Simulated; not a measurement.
## Property card for Ba

Ba:
```
CELL_PARAMETERS angstrom
     -2.45934     2.45934     2.45934
      2.45934    -2.45934     2.45934
      2.45934     2.45934    -2.45934
ATOMIC_POSITIONS crystal
  Ba 0.00000 0.00000 0.00000
```

Space group Im-3m (No. 229), bcc (W type); conventional cell a = 4.9187 Å, b = 4.9187 Å, c = 4.9187 Å, α = 90.00°, β = 90.00°, γ = 90.00°.

Method: DFT-PBE+D3(BJ) with PAW potentials. Structure relaxed to zero pressure with the same functional. Other levels are named where they apply.

Cell and energy:

```
Item                 Result
---------------  ----------
Volume per atom    59.50 Å³
Density          3.83 g/cm³
```

Electronic structure:

```
Item                                                                        Value
------------------------------------  -------------------------------------------
Electronic character                                            metallic (no gap)
Density of states at the Fermi level  1.2 states/eV per atom (mean over ±0.08 eV)
```

Mechanics:

```
Item                                                                           Value
--------------------------------------------  --------------------------------------
Bulk modulus (Birch–Murnaghan fit)                                           8.8 GPa
Pressure derivative B′                                                           3.0
Elastic constants (relaxed ions, GPa)              C11 = 12.5, C12 = 7.3, C44 = 11.0
Mechanical stability                          stable (all eigenvalues of C positive)
Hill bulk and shear moduli                                           9.0 and 6.2 GPa
Young's modulus                                                             15.1 GPa
Poisson's ratio                                                                 0.22
Debye temperature from the elastic constants                                   107 K
```

Measured values beside these (the calculation is for a static lattice, so differences also hold thermal and zero-point effects unless the basis says static lattice):

```tsv
quantity	measured	PBE+D3(BJ)	basis and source
a (Å)	4.995	4.919	static lattice; 0 K; as given in Gábor I. Csonka, John P. Perdew, Adrienn Ruzsinszky et al., Physical Review B (2009), arXiv:0903.4037
B₀ (GPa)	9.3	8.8	static lattice; 0 K; corrected for temperature and zero-point phonon effects; as given in H. Levämäki, M. P. J. Punkkinen, K. Kokko et al., Physical Review B (2014), arXiv:1402.3671
```

The PBE+D3(BJ) relaxation kept the symmetry of its start. The pairwise dispersion correction was not fitted to metals. As this level gives no gap, shear constants depend on the k-mesh and smearing (Fermi–Dirac, 0.1 eV here). Scalar-relativistic: spin–orbit coupling is off unless named, which matters more the heavier the elements.

Potentials: the later of the program's two PAW sets.
